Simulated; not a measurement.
# BSiH2 (doublet): B2PLYP, RPA-PBE over a scan of the distance Si1–H4, cc-pVDZ

Aim: run BSiH2 (doublet) with these functionals over a scan of the distance Si1–H4, and hold them against the top wave-function level at the same points.

Program: an electronic-structure code, Gaussian basis. Level of theory: cc-pVDZ, all electrons in the functionals, frozen cores in the correlation of double hybrids and RPA. These are calculated values, not measurements.

To be run: B2PLYP, RPA-PBE, at 1.210 Å; 1.350 Å; 1.501 Å; 1.656 Å; 1.833 Å; 2.027 Å; 2.371 Å; 2.834 Å; 3.279 Å; 4.112 Å; 5.184 Å.

19 further runs of the same task are left out: 1 for a mislabelled method, 11 that didn't finish, 7 set aside as unsound or not needed.

**1. The geometry**

The geometry derives from a PBE0/def2-TZVP stationary point (not a proven minimum). One bond is set to the value named and the two fragments are kept rigid.

4 atoms, charge 0, spin multiplicity 2.

Atoms are counted from 1 here; the program's logs count them from 0.

Bond lengths: Si1–B2 1.954 Å, Si1–H3 1.501 Å, Si1–H4 1.501 Å. Angles: B2–Si1–H3 102.8°, B2–Si1–H4 102.8°, H3–Si1–H4 107.0°.

No dispersion term is added.

The geometry shown and the zero of energy belong to the point 1.501 Å. The yardstick, RCCSDT(Q), and other wave-function levels (R restricted, U unrestricted, valence and pair active spaces) come from earlier runs.

**2. B2PLYP, 1.210 Å**

Input file in.yaml:

```yaml
crystal:
  periodic: [false, false, false]
  atoms:
    - {symbol: Si, position_ang: [-0.081207, 0.005762, 0.496223]}
    - {symbol: B, position_ang: [0.092267, 0.005761, -1.449921]}
    - {symbol: H, position_ang: [0.713568, -1.201076, 0.901641]}
    - {symbol: H, position_ang: [0.559558, 0.978740, 0.823078]}
basis:
  gaussian: {orbitals: cc-pVDZ}
magnetization: {spin_polarized: true, initial_magnetization: 1}
hamiltonian: {xc: {name: B2PLYP}}
correlation: {electrons: outside_noble_gas}
```

On the command line:

```console
> dft run in.yaml --threads 1 --pin off --events-out ev --progress --plain --max-ram 2393MiB
```

The log of the run:

```text
Functional definition: B2PLYP
  name "B2PLYP"
  cite "Grimme, J. Chem. Phys. 124, 034108 (2006) doi:10.1063/1.2148954"
  cite "Becke, Phys. Rev. A 38, 3098 (1988) doi:10.1103/PhysRevA.38.3098"
  cite "Lee, Yang & Parr, Phys. Rev. B 37, 785 (1988) doi:10.1103/PhysRevB.37.785"
  parameter a = 0.53
  parameter c = 0.27
  exchange = (1 - a)*b88_x + a*exact_x
  correlation = (1 - c)*lyp_c + c*(mp2_os + mp2_ss)
402 factors; integrals over basis functions are off by at most 9.6e-4 eV
mean field evaluation 1: about -8573.3158 eV, gradient 7.9e0 eV
mean field evaluation 2: about -8573.3428 eV, gradient 7.9e0 eV
mean field evaluation 4: about -8574.0644 eV, gradient 1.6e0 eV
mean field evaluation 8: about -8574.1385 eV, gradient 3.0e-1 eV
mean field evaluation 16: about -8574.1721 eV, gradient 4.6e-2 eV
mean field evaluation 32: about -8574.1723 eV, gradient 2.6e-5 eV
mean field -8574.17233893 eV, -315.0950216729 hartree, gradient 6.9e-6 eV, S^2 0.959527; 4 other end points of the search recorded, 0 dependent functions left out
6 core orbitals not correlated: weight in the atoms' cores, before any rotation towards them, 1.000 or more for the frozen orbitals, at most 0.000 for the correlated occupied ones
reference -8574.17246600 eV, -315.0950263426 hartree; 5, 4 occupied and 31, 32 virtual orbitals, 402 factors
second order -4.97051713 eV of doubles, -0.00000000 eV of singles
Total energy: -8575.51450562 eV, -315.1443453892 hartree
```

It took 2.7 s on 1 thread of Arm Neoverse V1, shared host.

From the report: ⟨S²⟩ of the determinant 0.960 (pure doublet: 0.75).

**3. B2PLYP, 1.350 Å**

Input file in.yaml:

```yaml
crystal:
  periodic: [false, false, false]
  atoms:
    - {symbol: Si, position_ang: [-0.083033, 0.002988, 0.495292]}
    - {symbol: B, position_ang: [0.090441, 0.002987, -1.450852]}
    - {symbol: H, position_ang: [0.711742, -1.203850, 0.900710]}
    - {symbol: H, position_ang: [0.631869, 1.088543, 0.859964]}
basis:
  gaussian: {orbitals: cc-pVDZ}
magnetization: {spin_polarized: true, initial_magnetization: 1}
hamiltonian: {xc: {name: B2PLYP}}
correlation: {electrons: outside_noble_gas}
```

Same command.

The log of the run (excerpt; [...] marks lines left out):

```text
Functional definition: B2PLYP
  name "B2PLYP"
  cite "Grimme, J. Chem. Phys. 124, 034108 (2006) doi:10.1063/1.2148954"
  cite "Becke, Phys. Rev. A 38, 3098 (1988) doi:10.1103/PhysRevA.38.3098"
  cite "Lee, Yang & Parr, Phys. Rev. B 37, 785 (1988) doi:10.1103/PhysRevB.37.785"
[...]
402 factors; integrals over basis functions are off by at most 1.0e-3 eV
[...]
mean field -8575.06701641 eV, -315.1279004640 hartree, gradient 8.3e-6 eV, S^2 0.957022; 4 other end points of the search recorded, 0 dependent functions left out
6 core orbitals not correlated: weight in the atoms' cores, before any rotation towards them, 1.000 or more for the frozen orbitals, at most 0.000 for the correlated occupied ones
reference -8575.06714492 eV, -315.1279051865 hartree; 5, 4 occupied and 31, 32 virtual orbitals, 402 factors
second order -4.97719206 eV of doubles, -0.00000000 eV of singles
Total energy: -8576.41098678 eV, -315.1772904638 hartree
```

It took 2.9 s on 1 thread of Arm Neoverse V1, shared host.

From the report: ⟨S²⟩ of the determinant 0.957 (pure doublet: 0.75).

**4. B2PLYP, 1.501 Å**

Input file in.yaml:

```yaml
crystal:
  periodic: [false, false, false]
  atoms:
    - {symbol: Si, position_ang: [-0.085001, 0.000000, 0.494288]}
    - {symbol: B, position_ang: [0.088473, -0.000001, -1.451856]}
    - {symbol: H, position_ang: [0.709774, -1.206838, 0.899706]}
    - {symbol: H, position_ang: [0.709775, 1.206839, 0.899704]}
basis:
  gaussian: {orbitals: cc-pVDZ}
magnetization: {spin_polarized: true, initial_magnetization: 1}
hamiltonian: {xc: {name: B2PLYP}}
correlation: {electrons: outside_noble_gas}
```

Launched as before.

The log of the run (excerpt; [...] marks lines left out):

```text
Functional definition: B2PLYP
  name "B2PLYP"
  cite "Grimme, J. Chem. Phys. 124, 034108 (2006) doi:10.1063/1.2148954"
  cite "Becke, Phys. Rev. A 38, 3098 (1988) doi:10.1103/PhysRevA.38.3098"
  cite "Lee, Yang & Parr, Phys. Rev. B 37, 785 (1988) doi:10.1103/PhysRevB.37.785"
[...]
402 factors; integrals over basis functions are off by at most 9.7e-4 eV
[...]
mean field -8575.31873674 eV, -315.1371510154 hartree, gradient 4.0e-6 eV, S^2 0.954504; 4 other end points of the search recorded, 0 dependent functions left out
6 core orbitals not correlated: weight in the atoms' cores, before any rotation towards them, 1.000 or more for the frozen orbitals, at most 0.000 for the correlated occupied ones
reference -8575.31886729 eV, -315.1371558129 hartree; 5, 4 occupied and 31, 32 virtual orbitals, 402 factors
second order -5.00041910 eV of doubles, -0.00000000 eV of singles
Total energy: -8576.66898044 eV, -315.1867715563 hartree
```

Wall time 2.4 s (1 thread of Arm Neoverse V1, shared host).

From the report: ⟨S²⟩ of the determinant 0.955 (pure doublet: 0.75).

**5. B2PLYP, 1.656 Å**

Input file in.yaml:

```yaml
crystal:
  periodic: [false, false, false]
  atoms:
    - {symbol: Si, position_ang: [-0.087026, -0.003074, 0.493255]}
    - {symbol: B, position_ang: [0.086448, -0.003075, -1.452889]}
    - {symbol: H, position_ang: [0.707749, -1.209912, 0.898673]}
    - {symbol: H, position_ang: [0.789922, 1.328539, 0.940587]}
basis:
  gaussian: {orbitals: cc-pVDZ}
magnetization: {spin_polarized: true, initial_magnetization: 1}
hamiltonian: {xc: {name: B2PLYP}}
correlation: {electrons: outside_noble_gas}
```

Same command.

The log of the run (excerpt; [...] marks lines left out):

```text
Functional definition: B2PLYP
  name "B2PLYP"
  cite "Grimme, J. Chem. Phys. 124, 034108 (2006) doi:10.1063/1.2148954"
  cite "Becke, Phys. Rev. A 38, 3098 (1988) doi:10.1103/PhysRevA.38.3098"
  cite "Lee, Yang & Parr, Phys. Rev. B 37, 785 (1988) doi:10.1103/PhysRevB.37.785"
[...]
403 factors; integrals over basis functions are off by at most 1.0e-3 eV
[...]
mean field -8575.15805473 eV, -315.1312460604 hartree, gradient 6.0e-6 eV, S^2 0.951961; 4 other end points of the search recorded, 0 dependent functions left out
6 core orbitals not correlated: weight in the atoms' cores, before any rotation towards them, 1.000 or more for the frozen orbitals, at most 0.000 for the correlated occupied ones
reference -8575.15818514 eV, -315.1312508531 hartree; 5, 4 occupied and 31, 32 virtual orbitals, 403 factors
second order -5.04008200 eV of doubles, -0.00000000 eV of singles
Total energy: -8576.51900728 eV, -315.1812601443 hartree
```

Wall time 2.6 s (1 thread of Arm Neoverse V1, shared host).

From the report: ⟨S²⟩ of the determinant 0.952 (pure doublet: 0.75).

From 1.501 Å: +3.5 kcal/mol.

**6. B2PLYP, 1.833 Å**

Input file in.yaml:

```yaml
crystal:
  periodic: [false, false, false]
  atoms:
    - {symbol: Si, position_ang: [-0.089335, -0.006580, 0.492077]}
    - {symbol: B, position_ang: [0.084139, -0.006581, -1.454067]}
    - {symbol: H, position_ang: [0.705440, -1.213418, 0.897495]}
    - {symbol: H, position_ang: [0.881344, 1.467361, 0.987222]}
basis:
  gaussian: {orbitals: cc-pVDZ}
magnetization: {spin_polarized: true, initial_magnetization: 1}
hamiltonian: {xc: {name: B2PLYP}}
correlation: {electrons: outside_noble_gas}
```

Same command.

The log of the run (excerpt; [...] marks lines left out):

```text
Functional definition: B2PLYP
  name "B2PLYP"
  cite "Grimme, J. Chem. Phys. 124, 034108 (2006) doi:10.1063/1.2148954"
  cite "Becke, Phys. Rev. A 38, 3098 (1988) doi:10.1103/PhysRevA.38.3098"
  cite "Lee, Yang & Parr, Phys. Rev. B 37, 785 (1988) doi:10.1103/PhysRevB.37.785"
[...]
403 factors; integrals over basis functions are off by at most 1.2e-3 eV
[...]
mean field -8574.72271070 eV, -315.1152474624 hartree, gradient 3.8e-6 eV, S^2 0.949501; 4 other end points of the search recorded, 0 dependent functions left out
6 core orbitals not correlated: weight in the atoms' cores, before any rotation towards them, 1.000 or more for the frozen orbitals, at most 0.000 for the correlated occupied ones
reference -8574.72284202 eV, -315.1152522885 hartree; 5, 4 occupied and 31, 32 virtual orbitals, 403 factors
second order -5.10431610 eV of doubles, -0.00000000 eV of singles
Total energy: -8576.10100737 eV, -315.1658989308 hartree
```

It took 3 s on 1 thread of Arm Neoverse V1, shared host.

From the report: ⟨S²⟩ of the determinant 0.950 (pure doublet: 0.75).

From 1.501 Å: +13.1 kcal/mol.

**7. B2PLYP, 2.027 Å**

Input file in.yaml:

```yaml
crystal:
  periodic: [false, false, false]
  atoms:
    - {symbol: Si, position_ang: [-0.091866, -0.010424, 0.490786]}
    - {symbol: B, position_ang: [0.081608, -0.010425, -1.455358]}
    - {symbol: H, position_ang: [0.702909, -1.217262, 0.896204]}
    - {symbol: H, position_ang: [0.981547, 1.619516, 1.038335]}
basis:
  gaussian: {orbitals: cc-pVDZ}
magnetization: {spin_polarized: true, initial_magnetization: 1}
hamiltonian: {xc: {name: B2PLYP}}
correlation: {electrons: outside_noble_gas}
```

The command is unchanged.

The log of the run (excerpt; [...] marks lines left out):

```text
Functional definition: B2PLYP
  name "B2PLYP"
  cite "Grimme, J. Chem. Phys. 124, 034108 (2006) doi:10.1063/1.2148954"
  cite "Becke, Phys. Rev. A 38, 3098 (1988) doi:10.1103/PhysRevA.38.3098"
  cite "Lee, Yang & Parr, Phys. Rev. B 37, 785 (1988) doi:10.1103/PhysRevB.37.785"
[...]
402 factors; integrals over basis functions are off by at most 1.3e-3 eV
[...]
mean field -8574.12926190 eV, -315.0934386213 hartree, gradient 6.4e-6 eV, S^2 0.953046; 6 other end points of the search recorded, 0 dependent functions left out
6 core orbitals not correlated: weight in the atoms' cores, before any rotation towards them, 1.000 or more for the frozen orbitals, at most 0.000 for the correlated occupied ones
reference -8574.12939674 eV, -315.0934435764 hartree; 5, 4 occupied and 31, 32 virtual orbitals, 402 factors
second order -5.19098477 eV of doubles, -0.00000000 eV of singles
Total energy: -8575.53096262 eV, -315.1449501728 hartree
```

Wall time 3.5 s (1 thread of Arm Neoverse V1, shared host).

From the report: ⟨S²⟩ of the determinant 0.953 (pure doublet: 0.75).

From 1.501 Å: +26.2 kcal/mol.

**8. B2PLYP, 2.371 Å**

Input file in.yaml:

```yaml
crystal:
  periodic: [false, false, false]
  atoms:
    - {symbol: Si, position_ang: [-0.096354, -0.017238, 0.488497]}
    - {symbol: B, position_ang: [0.077120, -0.017239, -1.457647]}
    - {symbol: H, position_ang: [0.698421, -1.224076, 0.893915]}
    - {symbol: H, position_ang: [1.159227, 1.889317, 1.128970]}
basis:
  gaussian: {orbitals: cc-pVDZ}
magnetization: {spin_polarized: true, initial_magnetization: 1}
hamiltonian: {xc: {name: B2PLYP}}
correlation: {electrons: outside_noble_gas}
```

Same command.

The log of the run (excerpt; [...] marks lines left out):

```text
Functional definition: B2PLYP
  name "B2PLYP"
  cite "Grimme, J. Chem. Phys. 124, 034108 (2006) doi:10.1063/1.2148954"
  cite "Becke, Phys. Rev. A 38, 3098 (1988) doi:10.1103/PhysRevA.38.3098"
  cite "Lee, Yang & Parr, Phys. Rev. B 37, 785 (1988) doi:10.1103/PhysRevB.37.785"
[...]
402 factors; integrals over basis functions are off by at most 1.1e-3 eV
[...]
mean field -8573.18707239 eV, -315.0588137953 hartree, gradient 1.9e-6 eV, S^2 1.345706; 7 other end points of the search recorded, 0 dependent functions left out
6 core orbitals not correlated: weight in the atoms' cores, before any rotation towards them, 1.000 or more for the frozen orbitals, at most 0.000 for the correlated occupied ones
reference -8573.18721203 eV, -315.0588189270 hartree; 5, 4 occupied and 31, 32 virtual orbitals, 402 factors
second order -4.81069292 eV of doubles, -0.00000000 eV of singles
Total energy: -8574.48609912 eV, -315.1065521471 hartree
```

Wall time 6.5 s (1 thread of Arm Neoverse V1, shared host).

From the report: ⟨S²⟩ of the determinant 1.346 (pure doublet: 0.75). The determinant is far from a pure spin state, so its energy mixes those of several spin states (harmless only where they are near-degenerate, as at dissociation).

From 1.501 Å: +50.3 kcal/mol.

**9. B2PLYP, 2.834 Å**

Input file in.yaml:

```yaml
crystal:
  periodic: [false, false, false]
  atoms:
    - {symbol: Si, position_ang: [-0.102394, -0.026411, 0.485416]}
    - {symbol: B, position_ang: [0.071080, -0.026412, -1.460728]}
    - {symbol: H, position_ang: [0.692381, -1.233249, 0.890834]}
    - {symbol: H, position_ang: [1.398372, 2.252449, 1.250958]}
basis:
  gaussian: {orbitals: cc-pVDZ}
magnetization: {spin_polarized: true, initial_magnetization: 1}
hamiltonian: {xc: {name: B2PLYP}}
correlation: {electrons: outside_noble_gas}
```

Launched as before.

The log of the run (excerpt; [...] marks lines left out):

```text
Functional definition: B2PLYP
  name "B2PLYP"
  cite "Grimme, J. Chem. Phys. 124, 034108 (2006) doi:10.1063/1.2148954"
  cite "Becke, Phys. Rev. A 38, 3098 (1988) doi:10.1103/PhysRevA.38.3098"
  cite "Lee, Yang & Parr, Phys. Rev. B 37, 785 (1988) doi:10.1103/PhysRevB.37.785"
[...]
403 factors; integrals over basis functions are off by at most 1.1e-3 eV
[...]
mean field -8572.74872259 eV, -315.0427047375 hartree, gradient 5.1e-6 eV, S^2 1.646670; 8 other end points of the search recorded, 0 dependent functions left out
6 core orbitals not correlated: weight in the atoms' cores, before any rotation towards them, 1.000 or more for the frozen orbitals, at most 0.000 for the correlated occupied ones
reference -8572.74886597 eV, -315.0427100065 hartree; 5, 4 occupied and 31, 32 virtual orbitals, 403 factors
second order -4.89280427 eV of doubles, -0.00000000 eV of singles
Total energy: -8574.06992312 eV, -315.0912579614 hartree
```

Wall time 6 s (1 thread of Arm Neoverse V1, shared host).

From the report: ⟨S²⟩ of the determinant 1.647 (pure doublet: 0.75). The determinant is far from a pure spin state, so its energy mixes those of several spin states (harmless only where they are near-degenerate, as at dissociation).

From 1.501 Å: +59.9 kcal/mol.

**10. B2PLYP, 3.279 Å**

Input file in.yaml:

```yaml
crystal:
  periodic: [false, false, false]
  atoms:
    - {symbol: Si, position_ang: [-0.108200, -0.035226, 0.482454]}
    - {symbol: B, position_ang: [0.065274, -0.035227, -1.463690]}
    - {symbol: H, position_ang: [0.686575, -1.242064, 0.887872]}
    - {symbol: H, position_ang: [1.628219, 2.601464, 1.368203]}
basis:
  gaussian: {orbitals: cc-pVDZ}
magnetization: {spin_polarized: true, initial_magnetization: 1}
hamiltonian: {xc: {name: B2PLYP}}
correlation: {electrons: outside_noble_gas}
```

Launched as before.

The log of the run (excerpt; [...] marks lines left out):

```text
Functional definition: B2PLYP
  name "B2PLYP"
  cite "Grimme, J. Chem. Phys. 124, 034108 (2006) doi:10.1063/1.2148954"
  cite "Becke, Phys. Rev. A 38, 3098 (1988) doi:10.1103/PhysRevA.38.3098"
  cite "Lee, Yang & Parr, Phys. Rev. B 37, 785 (1988) doi:10.1103/PhysRevB.37.785"
[...]
405 factors; integrals over basis functions are off by at most 1.0e-3 eV
[...]
mean field -8572.63784639 eV, -315.0386301121 hartree, gradient 8.3e-6 eV, S^2 1.730536; 10 other end points of the search recorded, 0 dependent functions left out
6 core orbitals not correlated: weight in the atoms' cores, before any rotation towards them, 1.000 or more for the frozen orbitals, at most 0.000 for the correlated occupied ones
reference -8572.63799654 eV, -315.0386356302 hartree; 5, 4 occupied and 31, 32 virtual orbitals, 405 factors
second order -4.79794511 eV of doubles, -0.00000000 eV of singles
Total energy: -8573.93344172 eV, -315.0862423624 hartree
```

Run time: 8 s. Hardware: 1 thread of Arm Neoverse V1, shared host.

From the report: ⟨S²⟩ of the determinant 1.731 (pure doublet: 0.75). The determinant is far from a pure spin state, so its energy mixes those of several spin states (harmless only where they are near-degenerate, as at dissociation).

From 1.501 Å: +63.1 kcal/mol.

**11. B2PLYP, 4.112 Å**

Input file in.yaml:

```yaml
crystal:
  periodic: [false, false, false]
  atoms:
    - {symbol: Si, position_ang: [-0.119068, -0.051729, 0.476910]}
    - {symbol: B, position_ang: [0.054406, -0.051730, -1.469234]}
    - {symbol: H, position_ang: [0.675707, -1.258567, 0.882328]}
    - {symbol: H, position_ang: [2.058473, 3.254789, 1.587676]}
basis:
  gaussian: {orbitals: cc-pVDZ}
magnetization: {spin_polarized: true, initial_magnetization: 1}
hamiltonian: {xc: {name: B2PLYP}}
correlation: {electrons: outside_noble_gas}
```

Same command.

The log of the run (excerpt; [...] marks lines left out):

```text
Functional definition: B2PLYP
  name "B2PLYP"
  cite "Grimme, J. Chem. Phys. 124, 034108 (2006) doi:10.1063/1.2148954"
  cite "Becke, Phys. Rev. A 38, 3098 (1988) doi:10.1103/PhysRevA.38.3098"
  cite "Lee, Yang & Parr, Phys. Rev. B 37, 785 (1988) doi:10.1103/PhysRevB.37.785"
[...]
405 factors; integrals over basis functions are off by at most 1.0e-3 eV
[...]
mean field -8572.59282297 eV, -315.0369755322 hartree, gradient 6.2e-6 eV, S^2 1.759097; 10 other end points of the search recorded, 0 dependent functions left out
6 core orbitals not correlated: weight in the atoms' cores, before any rotation towards them, 1.000 or more for the frozen orbitals, at most 0.000 for the correlated occupied ones
reference -8572.59298711 eV, -315.0369815639 hartree; 5, 4 occupied and 31, 32 virtual orbitals, 405 factors
second order -4.75778040 eV of doubles, -0.00000000 eV of singles
Total energy: -8573.87758781 eV, -315.0841897692 hartree
```

Run time: 9 s. Hardware: 1 thread of Arm Neoverse V1, shared host.

From the report: ⟨S²⟩ of the determinant 1.759 (pure doublet: 0.75). The determinant is far from a pure spin state, so its energy mixes those of several spin states (harmless only where they are near-degenerate, as at dissociation).

From 1.501 Å: +64.4 kcal/mol.

**12. B2PLYP, 5.184 Å**

Input file in.yaml:

```yaml
crystal:
  periodic: [false, false, false]
  atoms:
    - {symbol: Si, position_ang: [-0.133054, -0.072966, 0.469776]}
    - {symbol: B, position_ang: [0.040420, -0.072967, -1.476368]}
    - {symbol: H, position_ang: [0.661721, -1.279804, 0.875194]}
    - {symbol: H, position_ang: [2.612173, 4.095563, 1.870119]}
basis:
  gaussian: {orbitals: cc-pVDZ}
magnetization: {spin_polarized: true, initial_magnetization: 1}
hamiltonian: {xc: {name: B2PLYP}}
correlation: {electrons: outside_noble_gas}
```

The command is unchanged.

The log of the run (excerpt; [...] marks lines left out):

```text
Functional definition: B2PLYP
  name "B2PLYP"
  cite "Grimme, J. Chem. Phys. 124, 034108 (2006) doi:10.1063/1.2148954"
  cite "Becke, Phys. Rev. A 38, 3098 (1988) doi:10.1103/PhysRevA.38.3098"
  cite "Lee, Yang & Parr, Phys. Rev. B 37, 785 (1988) doi:10.1103/PhysRevB.37.785"
[...]
404 factors; integrals over basis functions are off by at most 1.0e-3 eV
[...]
mean field -8572.58533734 eV, -315.0367004402 hartree, gradient 3.4e-6 eV, S^2 1.762287; 8 other end points of the search recorded, 0 dependent functions left out
6 core orbitals not correlated: weight in the atoms' cores, before any rotation towards them, 1.000 or more for the frozen orbitals, at most 0.000 for the correlated occupied ones
reference -8572.58551729 eV, -315.0367070534 hartree; 5, 4 occupied and 31, 32 virtual orbitals, 404 factors
second order -4.75148281 eV of doubles, -0.00000000 eV of singles
Total energy: -8573.86841765 eV, -315.0838527719 hartree
```

Run time: 13 s. Hardware: 1 thread of Arm Neoverse V1, shared host.

From the report: ⟨S²⟩ of the determinant 1.762 (pure doublet: 0.75). The determinant is far from a pure spin state, so its energy mixes those of several spin states (harmless only where they are near-degenerate, as at dissociation).

From 1.501 Å: +64.6 kcal/mol.

**13. RPA-PBE, 1.210 Å**

Input file in.yaml:

```yaml
crystal:
  periodic: [false, false, false]
  atoms:
    - {symbol: Si, position_ang: [-0.081207, 0.005762, 0.496223]}
    - {symbol: B, position_ang: [0.092267, 0.005761, -1.449921]}
    - {symbol: H, position_ang: [0.713568, -1.201076, 0.901641]}
    - {symbol: H, position_ang: [0.559558, 0.978740, 0.823078]}
basis:
  gaussian: {orbitals: cc-pVDZ}
magnetization: {spin_polarized: true, initial_magnetization: 1}
hamiltonian: {xc: {name: PBE}}
correlation: {method: rpa, electrons: outside_noble_gas}
```

Launched as before.

The log of the run (excerpt; [...] marks lines left out):

```text
Functional definition: PBE
  name "PBE"
  cite "Perdew, Burke & Ernzerhof, Phys. Rev. Lett. 77, 3865 (1996) doi:10.1103/PhysRevLett.77.3865"
  parent pbe
[...]
402 factors; integrals over basis functions are off by at most 9.6e-4 eV
[...]
mean field -8574.65761839 eV, -315.1128553640 hartree, gradient 4.8e-6 eV, S^2 0.756674; 8 other end points of the search recorded, 0 dependent functions left out
6 core orbitals not correlated: weight in the atoms' cores, before any rotation towards them, 1.000 or more for the frozen orbitals, at most 0.000 for the correlated occupied ones
reference -8558.98051033 eV, -314.5367322692 hartree; 5, 4 occupied and 31, 32 virtual orbitals, 402 factors
Total energy: -8567.91825672 eV, -314.8651883908 hartree
```

Wall time 2.9 s (1 thread of Arm Neoverse V1, shared host).

From the report: ⟨S²⟩ of the determinant 0.757 (pure doublet: 0.75).

[end of part 1 of 2]
